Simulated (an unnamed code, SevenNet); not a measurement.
For chalcopyrite AgGaS₂, the machine-learned potential SevenNet-0 (trained on PBE and PBE+U data) gives:

| Quantity | Result |
|---|---|
| equilibrium lattice constant a | 5.774 Å |
| lattice parameter c | 10.633 Å |
| bulk modulus | 55.7 GPa |

Problem. What does r²SCAN in the unnamed code (plane waves, PAW) give for the same quantities?

Solution. 
- lattice constant a: 5.757 Å (decreases by 0.3 %)
- lattice parameter c: 10.389 Å (falls by 2.3 %)
- bulk modulus: 68.3 GPa (increases by 23 %)

For comparison: bulk modulus 67 GPa (measured, temperature not stated, not corrected to a static lattice, our sources range from 60.0 to 72.2; as tabulated in Toher et al. (2017), arXiv:1611.05714).

Changes are worked out from the printed values.

Unless a cell is named, each level is at its own relaxed cell (SevenNet-0 22.16, r²SCAN 21.52 Å³/atom).

The unnamed code's density-functional and Hartree–Fock values are scalar-relativistic unless marked +SOC, with PAW data made under PBE.

The unnamed code is a first-principles code.
